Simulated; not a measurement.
With DFT-HSE06 with PAW potentials, CrO2 in the rutile structure (P4_2/mnm) relaxes to a = 4.368 Å, c = 2.923 Å. Cr has 6 nearest neighbours from 1.85 Å (octahedral); O has 3 nearest neighbours from 1.85 Å (trigonal planar).

Electronic character: no gap on the 6×6×8 k-mesh used, which is too coarse to fix the density of states at the Fermi level (CrO2 is known as a half-metal). The magnetic state found is ferromagnetic.

Bader charges are Cr +2.15, O -1.08 e.

Measured, for comparison: gap (eV) 0.00 [metal; temperature not stated; as given in Steven P. Lewis, Philip B. Allen, Taizo Sasaki, Physical review. B, Condensed matter (1997), arXiv:mtrl-th/9608006] against 0.00; a (Å) 4.419 [room temperature; as given in Zenji Hiroi, Progress in Solid State Chemistry (2015), arXiv:1503.02262] against 4.368; c (Å) 2.915 [room temperature; as given in Zenji Hiroi, Progress in Solid State Chemistry (2015), arXiv:1503.02262] against 2.923. The calculation is for a static lattice.

The cell was relaxed with HSE06 under the symmetry of its start. Spin order of the final state: ferromagnetic, chosen from 5 collinear starts compared on coarse meshes with r²SCAN (ties went to the first, and starts can fall back to one state), not a proven ground state. Textbook magnetic order: ferromagnetic. Other orbital occupations within this spin state were not tried. For itinerant 3d metals, meta-GGAs of the SCAN family and hybrids are commonly reported to give too large moments. The hybrid run found no gap, on a coarse k-mesh.

Potentials: the later of the program's two PAW sets.
